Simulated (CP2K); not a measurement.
# C3H3N (acrylonitrile) at HF/3-21G

What is the energy change on altering one bond length of C3H3N (acrylonitrile) at HF/3-21G? 

The calculation is run with CP2K 2026.2.

5 further runs of the same task are left out: 5 that didn't finish.

**Experimental background.**

From NIST CCCBDB, for the gas: dipole moment 3.87 D.

The results are compared with them further down.

### 1 Starting point

C3H3N has 7 atoms, charge 0, and is taken as a singlet. SMILES: `C=CC#N`. Geometry: relaxed at PBE0-D4/def2-TZVP.

Bond lengths: C1–C2 1.329 Å, C2–C3 1.423 Å, C3–N4 1.152 Å, C1–H5 1.083 Å, C1–H6 1.083 Å, C2–H7 1.085 Å. Angles: C1–C2–C3 122.7°, C2–C3–N4 178.9°, C1–C2–H7 121.5°, C3–C2–H7 115.8°, C2–C1–H5 121.6°, C2–C1–H6 120.6°, H5–C1–H6 117.9°.

### 2 The energy at HF/3-21G

File molecule.inp:

```
&FORCE_EVAL
  METHOD Quickstep
  &DFT
    BASIS_SET_FILE_NAME ./3_21g.basis
    POTENTIAL_FILE_NAME POTENTIAL
    # Quickstep
    &QS
      METHOD GAPW
      EPS_DEFAULT 1.0E-10
    &END QS
    # real-space grids
    &MGRID
      CUTOFF 280
      REL_CUTOFF 50
      NGRIDS 4
    &END MGRID
    &POISSON
      PERIODIC NONE
      POISSON_SOLVER MULTIPOLE
    &END POISSON
    # SCF settings
    &SCF
      SCF_GUESS ATOMIC
      EPS_SCF 1.0E-07
      MAX_SCF 80
      ADDED_MOS 5
      &DIAGONALIZATION
        ALGORITHM STANDARD
      &END DIAGONALIZATION
      &MIXING
        METHOD DIRECT_P_MIXING
        ALPHA 0.4
      &END MIXING
    &END SCF
    &XC
      &XC_FUNCTIONAL NONE
      &END XC_FUNCTIONAL
      &HF
        FRACTION 1
        &SCREENING
          EPS_SCHWARZ 1.0E-10
        &END SCREENING
        &MEMORY
          MAX_MEMORY 1050
        &END MEMORY
      &END HF
    &END XC
    &PRINT
      &MOMENTS
        PERIODIC F
        REFERENCE COM
        MAX_MOMENT 1
      &END MOMENTS
      &MO ON
        ENERGIES T
        OCCUPATION_NUMBERS T
        NDIGITS 6
        &EACH
          QS_SCF 0
        &END EACH
        ADD_LAST NUMERIC
      &END MO
      &LOWDIN ON
      &END LOWDIN
      &HIRSHFELD OFF
      &END HIRSHFELD
      &MO_MOLDEN ON
        NDIGITS 8
      &END MO_MOLDEN
    &END PRINT
  &END DFT
  &SUBSYS
    # vacuum box
    &CELL
      ABC 9.4 11.4 8.9
      PERIODIC NONE
    &END CELL
    &COORD
      UNIT bohr
      C     -1.0220395     1.5676223    -0.6624624
      C      0.7021844     0.1988370     0.5469056
      C      0.7810616    -2.4866528     0.4135288
      N      0.8789494    -4.6595922     0.3314202
      H     -2.4653934     0.6929437    -1.8203732
      H     -1.0213970     3.6082620    -0.5149693
      H      2.1466344     1.0785612     1.7059503
    &END COORD
    &TOPOLOGY
      &CENTER_COORDINATES
      &END CENTER_COORDINATES
    &END TOPOLOGY
    &KIND C
      BASIS_SET 3-21G
      POTENTIAL ALL
      LEBEDEV_GRID 194
      RADIAL_GRID 100
    &END KIND
    &KIND N
      BASIS_SET 3-21G
      POTENTIAL ALL
      LEBEDEV_GRID 194
      RADIAL_GRID 100
    &END KIND
    &KIND H
      BASIS_SET 3-21G
      POTENTIAL ALL
      LEBEDEV_GRID 194
      RADIAL_GRID 100
    &END KIND
  &END SUBSYS
&END FORCE_EVAL

&GLOBAL
  PROJECT_NAME molecule
  RUN_TYPE ENERGY
  PRINT_LEVEL MEDIUM
&END GLOBAL
```

On the command line:

```console
$ OMP_NUM_THREADS=1 cp2k.psmp -i molecule.inp > molecule.out 2>&1
```

Log, cut to the lines that bear on the results:

```text
CP2K| version string:                                       CP2K version 2026.2
[...]
 GLOBAL| Method name                                                        CP2K
[...]
 GLOBAL| Run type                                                         ENERGY
[...]
 DFT| Spin restricted Kohn-Sham (RKS) calculation                            RKS
 DFT| Multiplicity                                                             1
[...]
 DFT| Charge                                                                   0
[...]
 QS| Method:                                                                GAPW
[...]
 QS| Density cutoff [a.u.]:                                                140.0
[...]
 QS| Relative density cutoff [a.u.]:                                        25.0
[...]
                             - Atoms:                                          7
[...]
                             - Spherical basis functions:                     42
[...]
 Number of electrons:                                                         28
[...]
     1 P_Mix/Diag. 0.40E+00    0.4     0.81131460      -170.0484592600 -1.70E+02
[...]
    18 DIIS/Diag.  0.34E-06    0.2     0.00000008      -168.8205346254 -4.55E-13
  *** SCF run converged in    18 steps ***
[...]
  Overlap energy of the core charge distribution:               0.00003888367219
  Self energy of the core charge distribution:               -139.36923847694638
  Core Hamiltonian energy:                                    -27.52959671187639
  Hartree energy:                                              53.94122755573809
  Exchange-correlation energy:                                  0.00000000000000
  Hartree-Fock Exchange energy:                               -23.02634912972902
[...]
                     Mulliken Population Analysis
 #  Atom  Element  Kind  Atomic population                           Net charge
       1     C        1          6.356769                             -0.356769
       2     C        1          6.209017                             -0.209017
       3     C        1          5.713813                              0.286187
       4     N        2          7.506169                             -0.506169
       5     H        3          0.746523                              0.253477
       6     H        3          0.754658                              0.245342
       7     H        3          0.713052                              0.286948
 # Total charge                             28.000000                 -0.000000
[...]
  Dipole moment [Debye]
    X= -0.5498358E+00 Y=  0.4029451E+01 Z= -0.1266281E+00  Total=      4.0687622
 ENERGY| Total FORCE_EVAL ( QS ) energy [hartree]           -168.820534625389342
[...]
```

Wall time 4.2 s (1 thread of Arm Neoverse V2, shared host); peak memory 0.49 GiB.

### 3 The distorted shape

File qs.inp:

```
&FORCE_EVAL
  METHOD Quickstep
  &DFT
    BASIS_SET_FILE_NAME ./3_21g.basis
    POTENTIAL_FILE_NAME POTENTIAL
    ! Quickstep
    &QS
      METHOD GAPW
      EPS_DEFAULT 1.0E-10
    &END
    &MGRID
      CUTOFF 280
      REL_CUTOFF 50
      NGRIDS 4
    &END
    ! isolated system
    &POISSON
      PERIODIC NONE
      POISSON_SOLVER MULTIPOLE
    &END
    ! self-consistent field
    &SCF
      SCF_GUESS ATOMIC
      EPS_SCF 1.0E-07
      MAX_SCF 80
      ADDED_MOS 10
      &DIAGONALIZATION
        ALGORITHM STANDARD
      &END
      &MIXING
        METHOD DIRECT_P_MIXING
        ALPHA 0.4
      &END
    &END
    ! exchange and correlation
    &XC
      &XC_FUNCTIONAL NONE
      &END
      &HF
        FRACTION 1
        &SCREENING
          EPS_SCHWARZ 1.0E-10
        &END
        &MEMORY
          MAX_MEMORY 1050
        &END
      &END
    &END
    ! extra output
    &PRINT
      &MOMENTS
        PERIODIC F
        REFERENCE COM
        MAX_MOMENT 1
      &END
      &MO ON
        ENERGIES T
        OCCUPATION_NUMBERS T
        NDIGITS 6
        &EACH
          QS_SCF 0
        &END
        ADD_LAST NUMERIC
      &END
      &LOWDIN ON
      &END
      &HIRSHFELD OFF
      &END
      &MO_MOLDEN ON
        NDIGITS 8
      &END
    &END
  &END
  ! structure
  &SUBSYS
    &CELL
      ABC 9.7 11.6 9.1
      PERIODIC NONE
    &END
    &COORD
      C     -0.814541     1.046829    -0.542533
      C      0.371580     0.105220     0.289410
      C      0.413320    -1.315880     0.218830
      N      0.465120    -2.465750     0.175380
      H     -1.578331     0.583969    -1.155273
      H     -0.814201     2.126689    -0.464483
      H      1.135950     0.570750     0.902750
    &END
    &TOPOLOGY
      &CENTER_COORDINATES
      &END
    &END
    &KIND C
      BASIS_SET 3-21G
      POTENTIAL ALL
      LEBEDEV_GRID 194
      RADIAL_GRID 100
    &END
    &KIND N
      BASIS_SET 3-21G
      POTENTIAL ALL
      LEBEDEV_GRID 194
      RADIAL_GRID 100
    &END
    &KIND H
      BASIS_SET 3-21G
      POTENTIAL ALL
      LEBEDEV_GRID 194
      RADIAL_GRID 100
    &END
  &END
&END

&GLOBAL
  PROJECT_NAME qs
  RUN_TYPE ENERGY
  PRINT_LEVEL MEDIUM
&END
```

On the command line:

```console
$ OMP_NUM_THREADS=1 cp2k.psmp qs.inp > qs.out
```

Log, cut to the lines that bear on the results:

```text
CP2K| version string:                                       CP2K version 2026.2
[...]
 GLOBAL| Method name                                                        CP2K
[...]
 GLOBAL| Run type                                                         ENERGY
[...]
 DFT| Spin restricted Kohn-Sham (RKS) calculation                            RKS
 DFT| Multiplicity                                                             1
[...]
 DFT| Charge                                                                   0
[...]
 QS| Method:                                                                GAPW
[...]
 QS| Density cutoff [a.u.]:                                                140.0
[...]
 QS| Relative density cutoff [a.u.]:                                        25.0
[...]
                             - Atoms:                                          7
[...]
                             - Spherical basis functions:                     42
[...]
 Number of electrons:                                                         28
[...]
     1 P_Mix/Diag. 0.40E+00    0.4     0.80238915      -169.4223584517 -1.69E+02
[...]
    23 DIIS/Diag.  0.16E-06    0.2     0.00000007      -168.7101928426 -1.99E-13
  *** SCF run converged in    23 steps ***
[...]
  Overlap energy of the core charge distribution:               0.00003379521936
  Self energy of the core charge distribution:               -139.36923847694638
  Core Hamiltonian energy:                                    -28.10859536942923
  Hartree energy:                                              54.51370766327248
  Exchange-correlation energy:                                  0.00000000000000
  Hartree-Fock Exchange energy:                               -22.79876822469715
[...]
  Dipole moment [Debye]
    X= -0.9151805E+00 Y=  0.4357963E+01 Z= -0.3803800E+00  Total=      4.4692375
 ENERGY| Total FORCE_EVAL ( QS ) energy [hartree]           -168.710192842647814
[...]
```

Wall time 5.4 s (1 thread of Arm Neoverse V2, shared host); peak memory 0.52 GiB.

### 4 What came out

At HF/3-21G:

```
                                                         quantity          value
                                        first shape: total energy  -168.82053 Eh
                                       first shape: dipole moment         4.07 D
                                         first shape: HOMO energy      -10.72 eV
                                         first shape: LUMO energy        2.75 eV
                                       first shape: HOMO–LUMO gap       13.47 eV
                                    distorted shape: total energy  -168.71019 Eh
                                   distorted shape: dipole moment         4.47 D
                                     distorted shape: HOMO energy       -9.04 eV
                                     distorted shape: LUMO energy        0.92 eV
                                   distorted shape: HOMO–LUMO gap        9.95 eV
energy change with the C1–C2 bond stretched from 1.329 to 1.728 Å       3.003 eV
```

With the C1–C2 bond stretched from 1.329 to 1.728 Å the energy rises by 3.00 eV (69 kcal/mol). The first shape isn't relaxed at this level, so the change isn't measured from a minimum. Experiment gives 3.87 D for the dipole moment (NIST CCCBDB), so the computed value is 0.20 D (5 %) too high.
